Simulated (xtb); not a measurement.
xtb input (GFN2-xTB):

```bash
xtb mol.xyz --gfn 2 --sp --chrg 1 --uhf 1
```
mol.xyz:
```
2

P     -0.00000000    -0.00000000    -0.98809696
P      0.00000000     0.00000000     0.98809696
```

Output:

```
-----------------------------------------------------------
     |                   =====================                   |
     |                           x T B                           |
     |                   =====================                   |
     |                         S. Grimme                         |
     |          Mulliken Center for Theoretical Chemistry        |
     |                    University of Bonn                     |
      -----------------------------------------------------------

   xtb is free software: you can redistribute it and/or modify it under
   the terms of the GNU Lesser General Public License as published by
   the Free Software Foundation, either version 3 of the License, or
   (at your option) any later version.

   xtb is distributed in the hope that it will be useful,
   but WITHOUT ANY WARRANTY; without even the implied warranty of
   MERCHANTABILITY or FITNESS FOR A PARTICULAR PURPOSE.  See the
   GNU Lesser General Public License for more details.

   Cite this work as:
   * C. Bannwarth, E. Caldeweyher, S. Ehlert, A. Hansen, P. Pracht,
     J. Seibert, S. Spicher, S. Grimme, WIREs Comput. Mol. Sci., 2020, 11,
     e01493. DOI: 10.1002/wcms.1493

   for GFN2-xTB:
   * C. Bannwarth, S. Ehlert and S. Grimme., J. Chem. Theory Comput., 2019,
     15, 1652-1671. DOI: 10.1021/acs.jctc.8b01176
   for GFN1-xTB:
   * S. Grimme, C. Bannwarth, P. Shushkov, J. Chem. Theory Comput., 2017,
     13, 1989-2009. DOI: 10.1021/acs.jctc.7b00118
   for GFN0-xTB:
   * P. Pracht, E. Caldeweyher, S. Ehlert, S. Grimme, ChemRxiv, 2019, preprint.
     DOI: 10.26434/chemrxiv.8326202.v1
   for GFN-FF:
   * S. Spicher and S. Grimme, Angew. Chem. Int. Ed., 2020, 59, 15665-15673.
     DOI: 10.1002/anie.202004239

   for ALPB and GBSA implicit solvation:
   * S. Ehlert, M. Stahn, S. Spicher, S. Grimme, J. Chem. Theory Comput.,
     2021, 17, 4250-4261. DOI: 10.1021/acs.jctc.1c00471

   for ddCOSMO and CPCM-X implicit solvation:
   * M. Stahn, S. Ehlert, S. Grimme, J. Phys. Chem. A,
     2023, XX, XXXX-XXXX. DOI: 10.1021/acs.jpca.3c04382

   for DFT-D4:
   * E. Caldeweyher, C. Bannwarth and S. Grimme, J. Chem. Phys., 2017,
     147, 034112. DOI: 10.1063/1.4993215
   * E. Caldeweyher, S. Ehlert, A. Hansen, H. Neugebauer, S. Spicher,
     C. Bannwarth and S. Grimme, J. Chem. Phys., 2019, 150, 154122.
     DOI: 10.1063/1.5090222
   * E. Caldeweyher, J.-M. Mewes, S. Ehlert and S. Grimme, Phys. Chem. Chem. Phys.
     2020, 22, 8499-8512. DOI: 10.1039/D0CP00502A

   for sTDA-xTB:
   * S. Grimme and C. Bannwarth, J. Chem. Phys., 2016, 145, 054103.
     DOI: 10.1063/1.4959605

   in the mass-spec context:
   * V. Asgeirsson, C. Bauer and S. Grimme, Chem. Sci., 2017, 8, 4879.
     DOI: 10.1039/c7sc00601b
   * J. Koopman and S. Grimme, ACS Omega 2019, 4, 12, 15120-15133.
     DOI: 10.1021/acsomega.9b02011

   for metadynamics refer to:
   * S. Grimme, J. Chem. Theory Comput., 2019, 155, 2847-2862
     DOI: 10.1021/acs.jctc.9b00143

   for SPH calculations refer to:
   * S. Spicher and S. Grimme, J. Chem. Theory Comput., 2021, 17, 1701-1714
     DOI: 10.1021/acs.jctc.0c01306

   for ONIOM refer to:
   * C. Plett, A. Katbashev, S. Ehlert, S. Grimme, M. Bursch,
     Phys. Chem. Chem. Phys., 2023, 25, 17860-17868. DOI: 10.1039/D3CP02178E

   for DIPRO refer to:
   * J. Kohn, N. Gildemeister, S. Grimme, D. Fazzi, A. Hansen,
     J. Chem. Phys., 2023, just accepted.

   for PTB refer to:
   * S. Grimme, M. Mueller, A. Hansen, J. Chem. Phys., 2023, 158, 124111.
     DOI: 10.1063/5.0137838

   with help from (in alphabetical order)
   P. Atkinson, C. Bannwarth, F. Bohle, G. Brandenburg, E. Caldeweyher
   M. Checinski, S. Dohm, S. Ehlert, S. Ehrlich, I. Gerasimov, C. Hölzer
   A. Katbashev, J. Kohn, J. Koopman, C. Lavigne, S. Lehtola, F. März, M. Müller,
   F. Musil, H. Neugebauer, J. Pisarek, C. Plett, P. Pracht, F. Pultar,
   J. Seibert, P. Shushkov, S. Spicher, M. Stahn, M. Steiner, T. Strunk,
   J. Stückrath, T. Rose, and J. Unsleber

   ID    Z sym.   atoms
    1   15 P      1, 2

           -------------------------------------------------
          |                Calculation Setup                |
           -------------------------------------------------

           -------------------------------------------------
          |                 G F N 2 - x T B                 |
           -------------------------------------------------

        Reference                      10.1021/acs.jctc.8b01176
      * Hamiltonian:
        H0-scaling (s, p, d)           1.850000    2.230000    2.230000
        zeta-weighting                 0.500000
      * Dispersion:
        s8                             2.700000
        a1                             0.520000
        a2                             5.000000
        s9                             5.000000
      * Repulsion:
        kExp                           1.500000    1.000000
        rExp                           1.000000
      * Coulomb:
        alpha                          2.000000
        third order                    shell-resolved
        anisotropic                    true
        a3                             3.000000
        a5                             4.000000
        cn-shift                       1.200000
        cn-exp                         4.000000
        max-rad                        5.000000

          ...................................................
          :                      SETUP                      :
          :.................................................:
          :  # basis functions                  20          :
          :  # atomic orbitals                  18          :
          :  # shells                            6          :
          :  # electrons                         9          :
          :  max. iterations                   250          :
          :  Hamiltonian                  GFN2-xTB          :
          :  restarted?                      false          :
          :  GBSA solvation                  false          :
          :  PC potential                    false          :
          :  electronic temp.          300.0000000     K    :
          :  accuracy                    1.0000000          :
          :  -> integral cutoff          0.2500000E+02      :
          :  -> integral neglect         0.1000000E-07      :
          :  -> SCF convergence          0.1000000E-05 Eh   :
          :  -> wf. convergence          0.1000000E-03 e    :
          :  Broyden damping             0.4000000          :
          :  net charge                          1          :
          :  unpaired electrons                  1          :
          ...................................................

 iter      E             dE          RMSdq      gap      omega  full diag
   1     -4.5296104 -0.452961E+01  0.275E+01    2.69       0.0  T
   2     -4.5340039 -0.439354E-02  0.147E+01    2.57       1.0  T
   3     -4.5341859 -0.181919E-03  0.120E+00    2.58       1.0  T
   4     -4.5342807 -0.948187E-04  0.156E-01    2.63       1.0  T
   5     -4.5342812 -0.551465E-06  0.103E-01    2.63       1.0  T
   6     -4.5342816 -0.369753E-06  0.652E-03    2.63      10.8  T
   7     -4.5342816 -0.160811E-08  0.483E-05    2.63    1465.3  T
   8     -4.5342816 -0.648370E-13  0.425E-05    2.63    1661.9  T

   *** convergence criteria satisfied after 8 iterations ***

         #    Occupation            Energy/Eh            Energy/eV
      -------------------------------------------------------------
         1        2.0000           -0.9017912             -24.5390
         2        2.0000           -0.8044097             -21.8891
         3        2.0000           -0.6391592             -17.3924
         4        1.5000           -0.6181760             -16.8214
         5        1.5000           -0.6181760             -16.8214 (HOMO)
         6                         -0.5216086             -14.1937 (LUMO)
         7                         -0.5216086             -14.1937
         8                         -0.3503865              -9.5345
         9                         -0.1989934              -5.4149
        10                         -0.1989934              -5.4149
       ...                                ...                  ...
        18                          0.9990116              27.1845
      -------------------------------------------------------------
                  HL-Gap            0.0965674 Eh            2.6277 eV
             Fermi-level           -0.5940342 Eh          -16.1645 eV

 SCC (total)                   0 d,  0 h,  0 min,  0.005 sec
 SCC setup                      ...        0 min,  0.000 sec (  2.177%)
 Dispersion                     ...        0 min,  0.000 sec (  1.223%)
 classical contributions        ...        0 min,  0.000 sec (  0.347%)
 integral evaluation            ...        0 min,  0.001 sec ( 13.327%)
 iterations                     ...        0 min,  0.003 sec ( 62.292%)
 molecular gradient             ...        0 min,  0.001 sec ( 16.398%)
 printout                       ...        0 min,  0.000 sec (  3.810%)

         :::::::::::::::::::::::::::::::::::::::::::::::::::::
         ::                     SUMMARY                     ::
         :::::::::::::::::::::::::::::::::::::::::::::::::::::
         :: total energy              -4.507210335929 Eh    ::
         :: gradient norm              0.006279905518 Eh/a0 ::
         :: HOMO-LUMO gap              2.627732931661 eV    ::
         ::.................................................::
         :: SCC energy                -4.534281608361 Eh    ::
         :: -> isotropic ES            0.117179668357 Eh    ::
         :: -> anisotropic ES         -0.025452721919 Eh    ::
         :: -> anisotropic XC          0.003378871303 Eh    ::
         :: -> dispersion             -0.000970087507 Eh    ::
         :: repulsion energy           0.027071272432 Eh    ::
         :: add. restraining           0.000000000000 Eh    ::
         :: total charge               1.000000000256 e     ::
         :::::::::::::::::::::::::::::::::::::::::::::::::::::

           -------------------------------------------------
          |                Property Printout                |
           -------------------------------------------------

    * Orbital Energies and Occupations

         #    Occupation            Energy/Eh            Energy/eV
      -------------------------------------------------------------
         1        2.0000           -0.9017912             -24.5390
         2        2.0000           -0.8044097             -21.8891
         3        2.0000           -0.6391592             -17.3924
         4        1.5000           -0.6181760             -16.8214
         5        1.5000           -0.6181760             -16.8214 (HOMO)
         6                         -0.5216086             -14.1937 (LUMO)
         7                         -0.5216086             -14.1937
         8                         -0.3503865              -9.5345
         9                         -0.1989934              -5.4149
        10                         -0.1989934              -5.4149
        11                         -0.1513963              -4.1197
        12                         -0.1513963              -4.1197
        13                         -0.1291865              -3.5153
        14                         -0.1291865              -3.5153
        15                         -0.0722610              -1.9663
        16                          0.0394351               1.0731
       ...                                ...                  ...
        18                          0.9990116              27.1845
      -------------------------------------------------------------
                  HL-Gap            0.0965674 Eh            2.6277 eV
             Fermi-level           -0.5940342 Eh          -16.1645 eV
Note: The following floating-point exceptions are signalling: IEEE_DENORMAL
normal termination of xtb

     #   Z          covCN         q      C6AA      α(0)
     1  15 P        0.981     0.500   163.319    23.752
     2  15 P        0.981     0.500   163.319    23.752

 Mol. C6AA /au·bohr⁶  :        653.274500
 Mol. C8AA /au·bohr⁸  :      36191.234025
 Mol. α(0) /au        :         47.503032

Wiberg/Mayer (AO) data.
largest (>0.10) Wiberg bond orders for each atom

 ---------------------------------------------------------------------------
     #   Z sym  total        # sym  WBO       # sym  WBO       # sym  WBO
 ---------------------------------------------------------------------------
     1  15 P    2.415 --     2 P    2.415
     2  15 P    2.415 --     1 P    2.415
 ---------------------------------------------------------------------------

Topologies differ in total number of bonds
Writing topology from bond orders to xtbtopo.mol

molecular dipole:
                 x           y           z       tot (Debye)
 q only:        0.000       0.000      -0.000
   full:       -0.000       0.000      -0.000       0.000
molecular quadrupole (traceless):
                xx          xy          yy          xz          yz          zz
 q only:       -1.743       0.000      -1.743       0.000       0.000       3.487
  q+dip:       -2.055       0.000      -2.055       0.000       0.000       4.111
   full:       -0.162       0.000      -0.162       0.000       0.000       0.324

           -------------------------------------------------
          | TOTAL ENERGY               -4.507210335929 Eh   |
          | GRADIENT NORM               0.006279905518 Eh/α |
          | HOMO-LUMO GAP               2.627732931661 eV   |
           -------------------------------------------------

------------------------------------------------------------------------
------------------------------------------------------------------------
 total:
 SCF:
```
